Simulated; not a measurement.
According to r²SCAN (plane waves, PAW), Si2Mo in the MoSi2 or CaC2 type structure (I4/mmm) relaxes to a = 3.202 Å, c = 7.819 Å. Its formation energy from the elements is -0.47 eV/atom, with no fitted shifts.

Electronic character: metallic (no gap). Gap from r²SCAN with spin–orbit coupling: none (metallic).

The bulk modulus is 217 GPa. Bader charges are Mo +0.16, Si -0.08 e.

Measured, for comparison: a (Å) 3.205 [temperature not stated; as given in Orest Pavlosiuk, Przemysław Wojciech Swatek, Jian-Ping Wang et al., Physical review. B. (2022), arXiv:2202.05362] against 3.202; c (Å) 7.845 [temperature not stated; as given in Orest Pavlosiuk, Przemysław Wojciech Swatek, Jian-Ping Wang et al., Physical review. B. (2022), arXiv:2202.05362] against 7.819; ΔH_f (eV/atom) -0.50 [room temperature; 298 K; as given in Amanda Wang, Ryan Kingsbury, Matthew McDermott et al., Scientific Reports (2021), doi:10.1038/s41598-021-94550-5] against -0.47. The calculation is for a static lattice.

Symmetry was held in the r²SCAN relaxation. The run is not spin-polarised. The references are the lowest solids computed at this level, not always the standard phases. Scalar-relativistic: spin–orbit coupling is off unless named, which matters more the heavier the elements.

Potentials: the later of the program's two PAW sets.
